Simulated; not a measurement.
# SiPF (triplet): wB97X-V, wB97M-V, B2PLYP, RPA-PBE over vertical spin and charge gaps and displaced geometries, cc-pVDZ

How well do these functionals follow the top wave-function level for SiPF (triplet) over vertical spin and charge gaps and displaced geometries?

Method: cc-pVDZ, all electrons in the functionals, frozen cores in the correlation of double hybrids and RPA; program: unnamed code, Gaussian basis.

Plan: wB97X-V, wB97M-V, B2PLYP, RPA-PBE, at charge 0, triplet; charge 0, singlet; charge 0, quintet; charge 1, doublet; charge 1, quartet; displaced geometry v1; displaced geometry v2 (not every functional at every point).

31 further runs of the same task are left out: 11 for a known fault of the program, 8 that didn't finish, 12 set aside as unsound or not needed.

## (1) The geometry

The geometry is a PBE0/def2-TZVP stationary point (not a proven minimum).

3 atoms, charge 0, spin multiplicity 3.

Atoms are counted from 1 here; the program's logs count them from 0.

Bond lengths: F1–P2 1.612 Å, P2–Si3 2.219 Å. Angles: F1–P2–Si3 106.4°.

No dispersion term is added; wB97X-V, wB97M-V hold VV10 nonlocal correlation.

The geometry shown and the zero of energy belong to the point charge 0, triplet. The yardstick, UCCSDT(Q), and other wave-function levels (R restricted, U unrestricted, valence and pair active spaces) come from earlier runs.

## (2) wB97X-V, charge 0, triplet

in.yaml

```yaml
crystal:
  periodic: [false, false, false]
  atoms:
    - {symbol: F, position_ang: [0.000000, -0.674306, 1.490349]}
    - {symbol: P, position_ang: [0.000000, 0.600388, 0.503498]}
    - {symbol: Si, position_ang: [0.000000, -0.205998, -1.563422]}
basis:
  gaussian: {orbitals: cc-pVDZ}
magnetization: {spin_polarized: true, initial_magnetization: 2}
hamiltonian: {xc: {name: wB97X-V}}
```

On the command line:

```sh
> dft run in.yaml --threads 1 --pin off --events-out ev --progress --plain --max-ram 2393MiB
```

Log:

```text
Functional definition: wB97X-V
  name "wB97X-V"
  cite "Mardirossian & Head-Gordon, Phys. Chem. Chem. Phys. 16, 9904 (2014) doi:10.1039/C3CP54374A"
  cite "Becke, J. Chem. Phys. 107, 8554 (1997) doi:10.1063/1.475007"
  cite "Vydrov & Van Voorhis, J. Chem. Phys. 133, 244103 (2010) doi:10.1063/1.3521275"
  parameter omega = 0.3/bohr
  parameter cx = 0.167
  parameter cx1 = 0.603
  parameter cx2 = 1.194
  parameter css0 = 0.556
  parameter css1 = -0.257
  parameter cos0 = 1.219
  parameter cos1 = -1.850
  parameter b = 6.0
  parameter c = 0.01
  exchange = spin_sum(e_x_unif_sr(omega)*poly(b97_u_x, 1 - cx, cx1, cx2)) + cx*exact_x_sr(omega) + exact_x_lr(omega)
  correlation = spin_sum(e_c_pw_same_spin*poly(b97_u_same, css0, css1))
      + integral(e_c_pw_opposite_spin*poly(b97_u_opposite, cos0, cos1)) + vv10(b, c)
506 factors; integrals over basis functions are off by at most 8.2e-4 eV
137 factors; integrals over basis functions are off by at most 1.5e-5 eV
mean field evaluation 1: about -19874.7117 eV, gradient 1.7e1 eV
mean field evaluation 2: about -19874.4378 eV, gradient 2.2e1 eV
mean field evaluation 4: about -19876.1324 eV, gradient 7.2e-1 eV
mean field evaluation 8: about -19876.2177 eV, gradient 2.2e-1 eV
mean field evaluation 16: about -19876.2212 eV, gradient 1.7e-2 eV
mean field evaluation 32: about -19876.2536 eV, gradient 4.1e-1 eV
mean field -19876.60671683 eV, -730.4518239957 hartree, gradient 2.1e-6 eV, S^2 2.006960; 3 other end points of the search recorded, 0 dependent functions left out
reference -19876.60671681 eV, -730.4518239950 hartree; 20, 18 occupied and 30, 32 virtual orbitals, 506 factors
Total energy: -19876.60671681 eV, -730.4518239950 hartree
```

Wall time 39 s (1 thread of Intel Xeon at 2.50GHz, shared host).

From the report: ⟨S²⟩ of the determinant 2.007 (pure triplet: 2.00).

## (3) wB97X-V, charge 1, doublet

Edit in.yaml of step 2 so:

```diff
@@ -8,3 +8,4 @@
   gaussian: {orbitals: cc-pVDZ}
-magnetization: {spin_polarized: true, initial_magnetization: 2}
+total_charge: 1
+magnetization: {spin_polarized: true, initial_magnetization: 1}
 hamiltonian: {xc: {name: wB97X-V}}
```

Launched as before.

Log (excerpt; [...] marks lines left out):

```text
Functional definition: wB97X-V
  name "wB97X-V"
  cite "Mardirossian & Head-Gordon, Phys. Chem. Chem. Phys. 16, 9904 (2014) doi:10.1039/C3CP54374A"
  cite "Becke, J. Chem. Phys. 107, 8554 (1997) doi:10.1063/1.475007"
  cite "Vydrov & Van Voorhis, J. Chem. Phys. 133, 244103 (2010) doi:10.1063/1.3521275"
[...]
      + integral(e_c_pw_opposite_spin*poly(b97_u_opposite, cos0, cos1)) + vv10(b, c)
506 factors; integrals over basis functions are off by at most 8.2e-4 eV
137 factors; integrals over basis functions are off by at most 1.5e-5 eV
[...]
mean field -19868.57572998 eV, -730.1566906725 hartree, gradient 9.5e-6 eV, S^2 0.752446; 5 other end points of the search recorded, 0 dependent functions left out
reference -19868.57572936 eV, -730.1566906498 hartree; 19, 18 occupied and 31, 32 virtual orbitals, 506 factors
Total energy: -19868.57572936 eV, -730.1566906498 hartree
```

Run time: 36 s. Hardware: 1 thread of Intel Xeon at 2.50GHz, shared host.

From the report: ⟨S²⟩ of the determinant 0.752 (pure doublet: 0.75).

From charge 0, triplet: +8.031 eV.

## (4) wB97M-V, charge 0, triplet

Edit in.yaml of step 3 so:

```diff
@@ -8,4 +8,4 @@
   gaussian: {orbitals: cc-pVDZ}
-total_charge: 1
-magnetization: {spin_polarized: true, initial_magnetization: 1}
-hamiltonian: {xc: {name: wB97X-V}}
+magnetization: {spin_polarized: true, initial_magnetization: 2}
+hamiltonian: {xc: {name: wB97M-V}}
+output: {orbitals: {seedname: orbitals}}
```

The command is unchanged.

Log (excerpt; [...] marks lines left out):

```text
Functional definition: wB97M-V
  name "wB97M-V"
  cite "Mardirossian & Head-Gordon, J. Chem. Phys. 144, 214110 (2016) doi:10.1063/1.4952647"
  cite "Becke, J. Chem. Phys. 107, 8554 (1997) doi:10.1063/1.475007"
  cite "Vydrov & Van Voorhis, J. Chem. Phys. 133, 244103 (2010) doi:10.1063/1.3521275"
  # Of w^i u^j: cxij and so on, Table III.
[...]
  gx(w, u) = 1 - cx + cx01*u + cx10*w
  gss(w, u) = css00 + css04*u^4 + css10*w + css20*w^2 + css43*w^4*u^3
  gos(w, u) = cos00 + cos10*w + (cos20 + cos21*u)*w^2 + (cos60 + cos61*u)*w^6
[...]
      + integral(e_c_pw_mod_opposite_spin*gos(b97_w_opposite, b97_u_opposite)) + vv10(b, c)
506 factors; integrals over basis functions are off by at most 8.2e-4 eV
137 factors; integrals over basis functions are off by at most 1.5e-5 eV
[...]
mean field -19879.01315464 eV, -730.5402589539 hartree, gradient 4.5e-6 eV, S^2 2.002924; 3 other end points of the search recorded, 0 dependent functions left out
reference -19879.01318269 eV, -730.5402599848 hartree; 20, 18 occupied and 30, 32 virtual orbitals, 506 factors
Total energy: -19879.01318269 eV, -730.5402599848 hartree
```

Wall time 41 s (1 thread of Intel Xeon at 2.50GHz, shared host).

From the report: ⟨S²⟩ of the determinant 2.003 (pure triplet: 2.00).

## (5) wB97M-V, charge 0, singlet

Edit in.yaml of step 4 so:

```diff
@@ -8,4 +8,4 @@
   gaussian: {orbitals: cc-pVDZ}
-magnetization: {spin_polarized: true, initial_magnetization: 2}
+magnetization: {spin_polarized: true, initial_magnetization: 0}
 hamiltonian: {xc: {name: wB97M-V}}
-output: {orbitals: {seedname: orbitals}}
+output: {forces: true, orbitals: {seedname: orbitals}}
```

Same command.

Log (excerpt; [...] marks lines left out):

```text
Functional definition: wB97M-V
  name "wB97M-V"
  cite "Mardirossian & Head-Gordon, J. Chem. Phys. 144, 214110 (2016) doi:10.1063/1.4952647"
  cite "Becke, J. Chem. Phys. 107, 8554 (1997) doi:10.1063/1.475007"
  cite "Vydrov & Van Voorhis, J. Chem. Phys. 133, 244103 (2010) doi:10.1063/1.3521275"
  # Of w^i u^j: cxij and so on, Table III.
[...]
  gx(w, u) = 1 - cx + cx01*u + cx10*w
  gss(w, u) = css00 + css04*u^4 + css10*w + css20*w^2 + css43*w^4*u^3
  gos(w, u) = cos00 + cos10*w + (cos20 + cos21*u)*w^2 + (cos60 + cos61*u)*w^6
[...]
      + integral(e_c_pw_mod_opposite_spin*gos(b97_w_opposite, b97_u_opposite)) + vv10(b, c)
506 factors; integrals over basis functions are off by at most 8.2e-4 eV
137 factors; integrals over basis functions are off by at most 1.5e-5 eV
[...]
mean field -19879.59656781 eV, -730.5616989925 hartree, gradient 6.3e-6 eV, S^2 0.000000; 3 other end points of the search recorded, 0 dependent functions left out
[...]
reference -19879.59659642 eV, -730.5617000440 hartree; 19, 19 occupied and 31, 31 virtual orbitals, 506 factors
Total energy: -19879.59659642 eV, -730.5617000440 hartree
Atom 0 at     0.000000    -0.674306     1.490349 Å, force    -0.000000    -1.398469     0.916636 eV/Å
Atom 1 at     0.000000     0.600388     0.503498 Å, force     0.000000     0.962185    -2.297381 eV/Å
Atom 2 at     0.000000    -0.205998    -1.563422 Å, force    -0.000000     0.436284     1.380745 eV/Å
Dipole moment:    -0.000000    -0.001768    -0.388920 e Å
```

It took 30 s on 1 thread of Intel Xeon at 2.50GHz, shared host.

From the report: ⟨S²⟩ of the determinant 0.000 (pure singlet: 0.00).

From charge 0, triplet: -0.583 eV.

## (6) wB97M-V, charge 0, quintet

Edit in.yaml of step 5 so:

```diff
@@ -8,4 +8,4 @@
   gaussian: {orbitals: cc-pVDZ}
-magnetization: {spin_polarized: true, initial_magnetization: 0}
+magnetization: {spin_polarized: true, initial_magnetization: 4}
 hamiltonian: {xc: {name: wB97M-V}}
-output: {forces: true, orbitals: {seedname: orbitals}}
+output: {orbitals: {seedname: orbitals}}
```

Launched as before.

Log (excerpt; [...] marks lines left out):

```text
Functional definition: wB97M-V
  name "wB97M-V"
  cite "Mardirossian & Head-Gordon, J. Chem. Phys. 144, 214110 (2016) doi:10.1063/1.4952647"
  cite "Becke, J. Chem. Phys. 107, 8554 (1997) doi:10.1063/1.475007"
  cite "Vydrov & Van Voorhis, J. Chem. Phys. 133, 244103 (2010) doi:10.1063/1.3521275"
  # Of w^i u^j: cxij and so on, Table III.
[...]
  gx(w, u) = 1 - cx + cx01*u + cx10*w
  gss(w, u) = css00 + css04*u^4 + css10*w + css20*w^2 + css43*w^4*u^3
  gos(w, u) = cos00 + cos10*w + (cos20 + cos21*u)*w^2 + (cos60 + cos61*u)*w^6
[...]
      + integral(e_c_pw_mod_opposite_spin*gos(b97_w_opposite, b97_u_opposite)) + vv10(b, c)
506 factors; integrals over basis functions are off by at most 8.2e-4 eV
137 factors; integrals over basis functions are off by at most 1.5e-5 eV
[...]
mean field -19877.03558767 eV, -730.4675847083 hartree, gradient 3.8e-5 eV, S^2 6.004036; 0 other end points of the search recorded, 0 dependent functions left out
reference -19877.03561489 eV, -730.4675857087 hartree; 21, 17 occupied and 29, 33 virtual orbitals, 506 factors
Total energy: -19877.03561489 eV, -730.4675857087 hartree
```

Wall time 26 s (1 thread of Intel Xeon at 2.50GHz, shared host).

From the report: ⟨S²⟩ of the determinant 6.004 (pure quintet: 6.00).

From charge 0, triplet: +1.978 eV.

## (7) wB97M-V, charge 1, doublet

Edit in.yaml of step 6 so:

```diff
@@ -8,4 +8,5 @@
   gaussian: {orbitals: cc-pVDZ}
-magnetization: {spin_polarized: true, initial_magnetization: 4}
+total_charge: 1
+magnetization: {spin_polarized: true, initial_magnetization: 1}
 hamiltonian: {xc: {name: wB97M-V}}
-output: {orbitals: {seedname: orbitals}}
+output: {forces: true, orbitals: {seedname: orbitals}}
```

Launched as before.

Log (excerpt; [...] marks lines left out):

```text
Functional definition: wB97M-V
  name "wB97M-V"
  cite "Mardirossian & Head-Gordon, J. Chem. Phys. 144, 214110 (2016) doi:10.1063/1.4952647"
  cite "Becke, J. Chem. Phys. 107, 8554 (1997) doi:10.1063/1.475007"
  cite "Vydrov & Van Voorhis, J. Chem. Phys. 133, 244103 (2010) doi:10.1063/1.3521275"
  # Of w^i u^j: cxij and so on, Table III.
[...]
  gx(w, u) = 1 - cx + cx01*u + cx10*w
  gss(w, u) = css00 + css04*u^4 + css10*w + css20*w^2 + css43*w^4*u^3
  gos(w, u) = cos00 + cos10*w + (cos20 + cos21*u)*w^2 + (cos60 + cos61*u)*w^6
[...]
      + integral(e_c_pw_mod_opposite_spin*gos(b97_w_opposite, b97_u_opposite)) + vv10(b, c)
506 factors; integrals over basis functions are off by at most 8.2e-4 eV
137 factors; integrals over basis functions are off by at most 1.5e-5 eV
[...]
mean field -19871.15916298 eV, -730.2516300841 hartree, gradient 1.0e-5 eV, S^2 0.751510; 5 other end points of the search recorded, 0 dependent functions left out
[...]
reference -19871.15919242 eV, -730.2516311661 hartree; 19, 18 occupied and 31, 32 virtual orbitals, 506 factors
Total energy: -19871.15919242 eV, -730.2516311661 hartree
Atom 0 at     0.000000    -0.674306     1.490349 Å, force    -0.000000    -0.204505    -0.272589 eV/Å
Atom 1 at     0.000000     0.600388     0.503498 Å, force     0.000000     0.799848     1.117396 eV/Å
Atom 2 at     0.000000    -0.205998    -1.563422 Å, force    -0.000000    -0.595343    -0.844807 eV/Å
Dipole moment:    -0.000000     0.092214    -0.904885 e Å
```

Wall time 35 s (1 thread of Intel Xeon at 2.50GHz, shared host).

From the report: ⟨S²⟩ of the determinant 0.752 (pure doublet: 0.75).

From charge 0, triplet: +7.854 eV.

## (8) wB97M-V, charge 1, quartet

Edit in.yaml of step 7 so:

```diff
@@ -9,3 +9,3 @@
 total_charge: 1
-magnetization: {spin_polarized: true, initial_magnetization: 1}
+magnetization: {spin_polarized: true, initial_magnetization: 3}
 hamiltonian: {xc: {name: wB97M-V}}
```

The command is unchanged.

Log (excerpt; [...] marks lines left out):

```text
Functional definition: wB97M-V
  name "wB97M-V"
  cite "Mardirossian & Head-Gordon, J. Chem. Phys. 144, 214110 (2016) doi:10.1063/1.4952647"
  cite "Becke, J. Chem. Phys. 107, 8554 (1997) doi:10.1063/1.475007"
  cite "Vydrov & Van Voorhis, J. Chem. Phys. 133, 244103 (2010) doi:10.1063/1.3521275"
  # Of w^i u^j: cxij and so on, Table III.
[...]
  gx(w, u) = 1 - cx + cx01*u + cx10*w
  gss(w, u) = css00 + css04*u^4 + css10*w + css20*w^2 + css43*w^4*u^3
  gos(w, u) = cos00 + cos10*w + (cos20 + cos21*u)*w^2 + (cos60 + cos61*u)*w^6
[...]
      + integral(e_c_pw_mod_opposite_spin*gos(b97_w_opposite, b97_u_opposite)) + vv10(b, c)
506 factors; integrals over basis functions are off by at most 8.2e-4 eV
137 factors; integrals over basis functions are off by at most 1.5e-5 eV
[...]
mean field -19870.22900742 eV, -730.2174474979 hartree, gradient 3.1e-5 eV, S^2 3.754344; 1 other end points of the search recorded, 0 dependent functions left out
[...]
reference -19870.22903608 eV, -730.2174485511 hartree; 20, 17 occupied and 30, 33 virtual orbitals, 506 factors
Total energy: -19870.22903608 eV, -730.2174485511 hartree
Atom 0 at     0.000000    -0.674306     1.490349 Å, force     0.000000     0.277124    -0.212767 eV/Å
Atom 1 at     0.000000     0.600388     0.503498 Å, force     0.000000     0.122244     1.239242 eV/Å
Atom 2 at     0.000000    -0.205998    -1.563422 Å, force    -0.000000    -0.399368    -1.026475 eV/Å
Dipole moment:    -0.000000     0.250104    -0.710851 e Å
```

Run time: 15 s. Hardware: 1 thread of Intel Xeon at 2.50GHz, shared host.

From the report: ⟨S²⟩ of the determinant 3.754 (pure quartet: 3.75).

From charge 0, triplet: +8.784 eV.

## (9) wB97M-V, displaced geometry v1

in.yaml

```yaml
crystal:
  periodic: [false, false, false]
  atoms:
    - {symbol: F, position_ang: [-0.016627, -0.683432, 1.514120]}
    - {symbol: P, position_ang: [-0.017460, 0.575119, 0.516116]}
    - {symbol: Si, position_ang: [0.030504, -0.171957, -1.593417]}
basis:
  gaussian: {orbitals: cc-pVDZ}
magnetization: {spin_polarized: true, initial_magnetization: 2}
hamiltonian: {xc: {name: wB97M-V}}
output: {orbitals: {seedname: orbitals}}
```

Same command.

Log (excerpt; [...] marks lines left out):

```text
Functional definition: wB97M-V
  name "wB97M-V"
  cite "Mardirossian & Head-Gordon, J. Chem. Phys. 144, 214110 (2016) doi:10.1063/1.4952647"
  cite "Becke, J. Chem. Phys. 107, 8554 (1997) doi:10.1063/1.475007"
  cite "Vydrov & Van Voorhis, J. Chem. Phys. 133, 244103 (2010) doi:10.1063/1.3521275"
  # Of w^i u^j: cxij and so on, Table III.
[...]
  gx(w, u) = 1 - cx + cx01*u + cx10*w
  gss(w, u) = css00 + css04*u^4 + css10*w + css20*w^2 + css43*w^4*u^3
  gos(w, u) = cos00 + cos10*w + (cos20 + cos21*u)*w^2 + (cos60 + cos61*u)*w^6
[...]
      + integral(e_c_pw_mod_opposite_spin*gos(b97_w_opposite, b97_u_opposite)) + vv10(b, c)
506 factors; integrals over basis functions are off by at most 8.1e-4 eV
137 factors; integrals over basis functions are off by at most 1.4e-5 eV
[...]
mean field -19878.99583978 eV, -730.5396226446 hartree, gradient 6.7e-6 eV, S^2 2.002933; 4 other end points of the search recorded, 0 dependent functions left out
reference -19878.99586780 eV, -730.5396236745 hartree; 20, 18 occupied and 30, 32 virtual orbitals, 506 factors
Total energy: -19878.99586780 eV, -730.5396236745 hartree
```

Wall time 42 s (1 thread of Intel Xeon at 2.50GHz, shared host).

From the report: ⟨S²⟩ of the determinant 2.003 (pure triplet: 2.00).

From charge 0, triplet: +0.017 eV.

## (10) wB97M-V, displaced geometry v2

in.yaml

```yaml
crystal:
  periodic: [false, false, false]
  atoms:
    - {symbol: F, position_ang: [0.097177, -0.668975, 1.484520]}
    - {symbol: P, position_ang: [-0.067697, 0.614093, 0.509263]}
    - {symbol: Si, position_ang: [0.008923, -0.224717, -1.565837]}
basis:
  gaussian: {orbitals: cc-pVDZ}
magnetization: {spin_polarized: true, initial_magnetization: 2}
hamiltonian: {xc: {name: wB97M-V}}
output: {forces: true, orbitals: {seedname: orbitals}}
```

Launched as before.

Log (excerpt; [...] marks lines left out):

```text
Functional definition: wB97M-V
  name "wB97M-V"
  cite "Mardirossian & Head-Gordon, J. Chem. Phys. 144, 214110 (2016) doi:10.1063/1.4952647"
  cite "Becke, J. Chem. Phys. 107, 8554 (1997) doi:10.1063/1.475007"
  cite "Vydrov & Van Voorhis, J. Chem. Phys. 133, 244103 (2010) doi:10.1063/1.3521275"
  # Of w^i u^j: cxij and so on, Table III.
[...]
  gx(w, u) = 1 - cx + cx01*u + cx10*w
  gss(w, u) = css00 + css04*u^4 + css10*w + css20*w^2 + css43*w^4*u^3
  gos(w, u) = cos00 + cos10*w + (cos20 + cos21*u)*w^2 + (cos60 + cos61*u)*w^6
[...]
      + integral(e_c_pw_mod_opposite_spin*gos(b97_w_opposite, b97_u_opposite)) + vv10(b, c)
506 factors; integrals over basis functions are off by at most 8.1e-4 eV
137 factors; integrals over basis functions are off by at most 1.3e-5 eV
[...]
mean field -19879.02625115 eV, -730.5407402416 hartree, gradient 8.7e-6 eV, S^2 2.002848; 4 other end points of the search recorded, 0 dependent functions left out
[...]
reference -19879.02627928 eV, -730.5407412755 hartree; 20, 18 occupied and 30, 32 virtual orbitals, 506 factors
Total energy: -19879.02627928 eV, -730.5407412755 hartree
Atom 0 at     0.097177    -0.668975     1.484520 Å, force     0.126032    -0.983823     0.713942 eV/Å
Atom 1 at    -0.067697     0.614093     0.509263 Å, force    -0.124620     0.961845    -0.820105 eV/Å
Atom 2 at     0.008923    -0.224717    -1.565837 Å, force    -0.001412     0.021978     0.106163 eV/Å
Dipole moment:    -0.015825     0.118205    -0.145148 e Å
```

It took 43 s on 1 thread of Intel Xeon at 2.50GHz, shared host.

From the report: ⟨S²⟩ of the determinant 2.003 (pure triplet: 2.00).

From charge 0, triplet: -0.013 eV.

## (11) B2PLYP, charge 0, triplet

in.yaml

```yaml
crystal:
  periodic: [false, false, false]
  atoms:
    - {symbol: F, position_ang: [0.000000, -0.674306, 1.490349]}
    - {symbol: P, position_ang: [0.000000, 0.600388, 0.503498]}
    - {symbol: Si, position_ang: [0.000000, -0.205998, -1.563422]}
basis:
  gaussian: {orbitals: cc-pVDZ}
magnetization: {spin_polarized: true, initial_magnetization: 2}
hamiltonian: {xc: {name: B2PLYP}}
correlation: {electrons: outside_noble_gas}
```

Launched as before.

Log (excerpt; [...] marks lines left out):

```text
Functional definition: B2PLYP
  name "B2PLYP"
  cite "Grimme, J. Chem. Phys. 124, 034108 (2006) doi:10.1063/1.2148954"
  cite "Becke, Phys. Rev. A 38, 3098 (1988) doi:10.1103/PhysRevA.38.3098"
  cite "Lee, Yang & Parr, Phys. Rev. B 37, 785 (1988) doi:10.1103/PhysRevB.37.785"
[...]
506 factors; integrals over basis functions are off by at most 8.2e-4 eV
[...]
mean field -19868.55113213 eV, -730.1557867182 hartree, gradient 2.9e-6 eV, S^2 2.013040; 6 other end points of the search recorded, 0 dependent functions left out
11 core orbitals not correlated: weight in the atoms' cores, before any rotation towards them, 1.000 or more for the frozen orbitals, at most 0.000 for the correlated occupied ones
reference -19868.55125044 eV, -730.1557910661 hartree; 9, 7 occupied and 30, 32 virtual orbitals, 506 factors
second order -11.53280929 eV of doubles, -0.00000000 eV of singles
Total energy: -19871.66510895 eV, -730.2702232556 hartree
```

Wall time 11 s (1 thread of Intel Xeon at 2.50GHz, shared host).

From the report: ⟨S²⟩ of the determinant 2.013 (pure triplet: 2.00).

## (12) B2PLYP, charge 0, singlet

Edit in.yaml of step 11 so:

```diff
@@ -8,3 +8,3 @@
   gaussian: {orbitals: cc-pVDZ}
-magnetization: {spin_polarized: true, initial_magnetization: 2}
+magnetization: {spin_polarized: true, initial_magnetization: 0}
 hamiltonian: {xc: {name: B2PLYP}}
```

The command is unchanged.

Log (excerpt; [...] marks lines left out):

```text
Functional definition: B2PLYP
  name "B2PLYP"
  cite "Grimme, J. Chem. Phys. 124, 034108 (2006) doi:10.1063/1.2148954"
  cite "Becke, Phys. Rev. A 38, 3098 (1988) doi:10.1103/PhysRevA.38.3098"
  cite "Lee, Yang & Parr, Phys. Rev. B 37, 785 (1988) doi:10.1103/PhysRevB.37.785"
[...]
506 factors; integrals over basis functions are off by at most 8.2e-4 eV
[...]
mean field -19868.85499485 eV, -730.1669534671 hartree, gradient 2.5e-6 eV, S^2 0.185950; 7 other end points of the search recorded, 0 dependent functions left out
11 core orbitals not correlated: weight in the atoms' cores, before any rotation towards them, 1.000 or more for the frozen orbitals, at most 0.000 for the correlated occupied ones
reference -19868.85511032 eV, -730.1669577104 hartree; 8, 8 occupied and 31, 31 virtual orbitals, 506 factors
second order -12.30408344 eV of doubles, -0.00000000 eV of singles
Total energy: -19872.17721284 eV, -730.2890427265 hartree
```

It took 28 s on 1 thread of Intel Xeon at 2.50GHz, shared host.

From the report: ⟨S²⟩ of the determinant 0.186 (pure singlet: 0.00).

From charge 0, triplet: -0.512 eV.

(Continued in part 2 of 2.)
